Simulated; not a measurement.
# BH₄ (doublet): the correlation ladder at distance H1–H2 along a hydrogen transfer = 0.907 Å, cc-pVDZ, part 2 of 2

Gaussian basis; cc-pVDZ, core rule «outside noble gas», up to 1 orbitals frozen. Earlier steps stand in the parts before.

### 13 CASSCF and MRCISD+Q, 7 electrons in 8 orbitals

The input, in.yaml:

```yaml
crystal:
  periodic: [false, false, false]
  atoms:
    - {symbol: H, position_ang: [-2.274774, 0.000000, 0.000000]}
    - {symbol: H, position_ang: [-1.367774, 0.000000, 0.000000]}
    - {symbol: B, position_ang: [0.206226, 0.000000, 0.000000]}
    - {symbol: H, position_ang: [0.715299, 0.000000, 1.077008]}
    - {symbol: H, position_ang: [0.715299, 0.000000, -1.077008]}
basis:
  gaussian: {orbitals: cc-pVDZ}
magnetization: {spin_polarized: false, initial_magnetization: 1}
correlation: {method: fic_mrcisd_q, electrons: outside_noble_gas, active_space: {window: {electrons: 7, orbitals: 8}, shells: [{species: B, l: s, shell: 2}, {species: B, l: p, shell: 2}, {species: H, l: s, shell: 1}]}}
```

Run with:

```bash
dft run in.yaml --threads 1 --pin off --events-out ev --progress --plain --max-ram 4096MiB --backend cpu
```

What it wrote, shortened:

```text
Functional definition: HF
  name "HF"
  cite "Fock, Z. Phys. 61, 126 (1930) doi:10.1007/BF01340294"
  parent pbe
[...]
594 factors; integrals over basis functions are off by at most 2.2e-7 eV
[...]
mean field -730.50572051 eV, -26.8455900743 hartree, gradient 1.9e-6 eV, S^2 0.750000; 6 other end points of the search recorded, 0 dependent functions left out
reference -730.50572051 eV, -26.8455900743 hartree; 5, 4 occupied and 29, 30 virtual orbitals, 594 factors
state -732.15590913 eV, -26.9062333876 hartree
contracted CI cycle   1: correlation 0.00000000 eV, 0.0000000000 hartree, residual 1.17e1 eV
contracted CI cycle   2: correlation -1.98934435 eV, -0.0731070563 hartree, residual 2.53e0 eV
contracted CI cycle   3: correlation -2.07973272 eV, -0.0764287679 hartree, residual 5.23e-1 eV
contracted CI cycle   4: correlation -2.08363339 eV, -0.0765721148 hartree, residual 1.18e-1 eV
contracted CI cycle   5: correlation -2.08382192 eV, -0.0765790431 hartree, residual 2.65e-2 eV
contracted CI cycle   6: correlation -2.08383110 eV, -0.0765793803 hartree, residual 5.85e-3 eV
contracted CI cycle   7: correlation -2.08383153 eV, -0.0765793962 hartree, residual 1.26e-3 eV
state -732.15590913 eV, -26.9062333876 hartree; corrected -734.31822450 eV, -26.9856970116 hartree
Total energy: -734.31822450 eV, -26.9856970116 hartree
Checks for a lower state left out: starts, orbital_swaps
```

It took 3 s on 1 thread of AMD EPYC 7R13, shared host.

From the report: 990 determinants; active occupations 1.98, 1.98, 1.97, 1.00, 0.03, 0.02, 0.02, 0.01.

### 14 CASSCF and NEVPT2, 7 electrons in 8 orbitals

in.yaml, as its differences from that of step 13:

```diff
@@ -11,2 +11,2 @@
 magnetization: {spin_polarized: false, initial_magnetization: 1}
-correlation: {method: fic_mrcisd_q, electrons: outside_noble_gas, active_space: {window: {electrons: 7, orbitals: 8}, shells: [{species: B, l: s, shell: 2}, {species: B, l: p, shell: 2}, {species: H, l: s, shell: 1}]}}
+correlation: {method: sc_nevpt2, electrons: outside_noble_gas, active_space: {window: {electrons: 7, orbitals: 8}, shells: [{species: B, l: s, shell: 2}, {species: B, l: p, shell: 2}, {species: H, l: s, shell: 1}]}}
```

The command is unchanged.

What it wrote:

```text
Functional definition: HF
  name "HF"
  cite "Fock, Z. Phys. 61, 126 (1930) doi:10.1007/BF01340294"
  parent pbe
  exchange = exact_x
  correlation = 0
594 factors; integrals over basis functions are off by at most 2.2e-7 eV
mean field evaluation 1: about -729.8772 eV, gradient 9.4e0 eV
mean field evaluation 2: about -729.8768 eV, gradient 9.4e0 eV
mean field evaluation 4: about -730.5018 eV, gradient 6.5e-1 eV
mean field evaluation 8: about -730.5057 eV, gradient 1.8e-3 eV
mean field evaluation 16: about -729.5819 eV, gradient 6.0e-6 eV
mean field evaluation 32: about -729.5819 eV, gradient 6.0e-6 eV
mean field -730.50572051 eV, -26.8455900743 hartree, gradient 1.9e-6 eV, S^2 0.750000; 6 other end points of the search recorded, 0 dependent functions left out
reference -730.50572051 eV, -26.8455900743 hartree; 5, 4 occupied and 29, 30 virtual orbitals, 594 factors
state -732.15590913 eV, -26.9062333876 hartree
state -732.15590913 eV, -26.9062333876 hartree; corrected -733.71464584 eV, -26.9635159051 hartree
Total energy: -733.71464584 eV, -26.9635159051 hartree
Checks for a lower state left out: starts, orbital_swaps
```

Wall time 2.1 s (1 thread of AMD EPYC 7R13, shared host).

From the report: 990 determinants; active occupations 1.98, 1.98, 1.97, 1.00, 0.03, 0.02, 0.02, 0.01.

### 15 Full CI

in.yaml, as its differences from that of step 14:

```diff
@@ -11,2 +11,2 @@
 magnetization: {spin_polarized: false, initial_magnetization: 1}
-correlation: {method: sc_nevpt2, electrons: outside_noble_gas, active_space: {window: {electrons: 7, orbitals: 8}, shells: [{species: B, l: s, shell: 2}, {species: B, l: p, shell: 2}, {species: H, l: s, shell: 1}]}}
+correlation: {method: fci, electrons: outside_noble_gas}
```

Run with:

```bash
dft run in.yaml --threads 2 --pin off --events-out ev --progress --plain --max-ram 24576MiB --backend cuda --devices 0, --max-vram 18GiB
```

What it wrote, shortened:

```text
Functional definition: HF
  name "HF"
  cite "Fock, Z. Phys. 61, 126 (1930) doi:10.1007/BF01340294"
  parent pbe
[...]
594 factors; integrals over basis functions are off by at most 2.2e-7 eV
[...]
mean field -730.50572051 eV, -26.8455900743 hartree, gradient 1.9e-6 eV, S^2 0.750000; 6 other end points of the search recorded, 0 dependent functions left out
[...]
determinant -730.50572051 eV, -26.8455900743 hartree, with singles and doubles -734.25194187 eV, -26.9832611698 hartree
determinant -729.58192293 eV, -26.8116411394 hartree, with singles and doubles -733.42034974 eV, -26.9527007227 hartree
1 core orbitals not correlated: weight in the atoms' cores, before any rotation towards them, 1.000 or more for the frozen orbitals, at most 0.000 for the correlated occupied ones
reference -730.50572051 eV, -26.8455900743 hartree; 4, 3 occupied and 29, 30 virtual orbitals, 594 factors
state -734.32538274 eV, -26.9859600722 hartree
Total energy: -734.32538274 eV, -26.9859600722 hartree
```

Run time: 11 s. Hardware: 1 × H100 (card shared with other runs) with 2 threads of AMD EPYC 7R13, shared host; peak host memory 0.89 GiB.

From the report: 55,991,320 determinants, symmetry A1.

### 16 Natural occupations

Natural occupations of the FCI state about the gap (report; correlated orbitals 1 to 10): 1.959, 1.956, 1.951, 0.990, 0.030, 0.020, 0.018, 0.018, 0.009, 0.009. The count of effectively unpaired electrons, Σ n²(2 − n)², is 1.03; a single determinant of this spin has 1.

### 17 Misses and costs

The yardstick is full CI for this spin, exact in this basis with these frozen cores. Rows without a time come out of other runs: HF, MP2 and CCSD of CCSD(T), CCSDT of CCSDT(Q), CASSCF and MRCISD of the multireference runs. The times of RCCSD(T), UCCSD(T) include forces.

Differences are taken before rounding.

```csv
method,energy from the lowest RHF (meV),from FCI (meV),time
RHF,0.0,+3819.7,
UHF,-225.7,+3594.0,
RMP2,-2956.2,+863.5,
UMP2,-2943.7,+875.9,
CISD,-3593.5,+226.2,0.67 s
RCCSD,-3746.3,+73.4,
UCCSD,-3749.1,+70.6,
RCCSD(T),-3803.4,+16.2,1.2 s
UCCSD(T),-3802.9,+16.8,1.3 s
BCCD(T),-3803.0,+16.7,1 s
RCCSDT,-3817.9,+1.8,
UCCSDT,-3818.0,+1.6,
RCCSDT(Q),-3819.3,+0.4,5 s
UCCSDT(Q),-3819.4,+0.2,4.6 s
RCCSDTQ,-3819.6,+0.1,9.5 s (GPU)
UCCSDTQ,-3819.7,-0.1,10 s (GPU)
CASSCF pair,-677.2,+3142.5,
NEVPT2 pair,-3044.3,+775.4,0.34 s
MRCISD pair,-3658.3,+161.3,
MRCISD+Q pair,-3827.0,-7.4,0.55 s
CASSCF valence,-1650.2,+2169.5,
NEVPT2 valence,-3208.9,+610.7,2.1 s
MRCISD valence,-3734.0,+85.6,
MRCISD+Q valence,-3812.5,+7.2,3 s
FCI,-3819.7,0,11 s (GPU)
```

Some runs used a GPU and others CPU threads alone; cost is compared among the CPU runs only.

Among the levels timed on like hardware, those that no quicker one beats, quickest first: NEVPT2 pair (0.34 s, +775.4 meV); MRCISD+Q pair (0.55 s, -7.4 meV); MRCISD+Q valence (3 s, +7.2 meV); UCCSDT(Q) (4.6 s, +0.2 meV).

### 18 Results

What follows sums up all 2 parts.

```
                         quantity                                                                                                                 value
         FCI below the RHF energy                                                                                                            -3.8197 eV
                    RMP2 from FCI                                                                                                            +863.5 meV
                    UMP2 from FCI                                                                                                            +875.9 meV
                   RCCSD from FCI                                                                                                             +73.4 meV
                RCCSD(T) from FCI                                                                                                             +16.2 meV
                UCCSD(T) from FCI                                                                                                             +16.8 meV
               RCCSDT(Q) from FCI                                                                                                              +0.4 meV
               UCCSDT(Q) from FCI                                                                                                              +0.2 meV
             NEVPT2 pair from FCI                                                                                                            +775.4 meV
           MRCISD+Q pair from FCI                                                                                                              -7.4 meV
          NEVPT2 valence from FCI                                                                                                            +610.7 meV
levels within 1 kcal/mol (43 meV)  RCCSD(T), UCCSD(T), BCCD(T), RCCSDT, UCCSDT, RCCSDT(Q), UCCSDT(Q), RCCSDTQ, UCCSDTQ, MRCISD+Q pair, MRCISD+Q valence
                    T1 diagnostic                                                                                                                 0.024
   effectively unpaired electrons                                                                                                                  1.03
```

In words: RCCSD(T) lands +16.2 meV from the yardstick (0.4 % of the correlation energy). MRCISD+Q pair falls below full CI: the +Q correction isn't variational, and the cores differ from full CI's. One determinant dominates. Of the multireference levels listed MRCISD+Q valence comes nearest in total energy (+7.2 meV), which doesn't show that its space is the better one. These misses are within one basis, not against nature; the frozen cores of restricted and unrestricted runs differ, which can shift their rows.

UCCSDT(Q) reaches 0.2 meV from the reference in 4.6 s; the quickest level in the cost chart, NEVPT2 pair, takes 0.34 s and misses by 775.4 meV.
